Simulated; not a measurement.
System: PtS (P4₂/mmc, No. 131). Method: PBE0 (PAW).

Settings: plane-wave cutoff 460 eV, 8×8×4 k mesh (along the axes of the cell as run), Fermi–Dirac smearing 0.01 eV, scalar-relativistic PAW data made under PBE.

Cell (measured lattice):

```
PtS
1.0
    3.47000     0.00000     0.00000
    0.00000     3.47000     0.00000
    0.00000     0.00000     6.10000
Pt S
2 2
Cartesian
  0.00000   1.73500   0.00000
  1.73500   0.00000   3.05000
  0.00000   0.00000   1.52500
  0.00000   0.00000   4.57500
```

Q: Predict the band gap, smallest direct gap on the k points sampled and Γ–Γ gap.

A: 
- band gap = 2.32 eV (on the SCF k mesh)
- smallest direct gap on the k points sampled = 2.53 eV
- Γ–Γ gap = 6.75 eV

Measured, for comparison: band gap 0.8 eV (room temperature, not corrected to a static lattice; as tabulated in Setten et al. (2017), arXiv:1709.07349).

Note: cell and atoms aren't relaxed at this level (pressure 1.7 GPa).

Spin–orbit coupling is not included.

Computed values are for the static lattice.
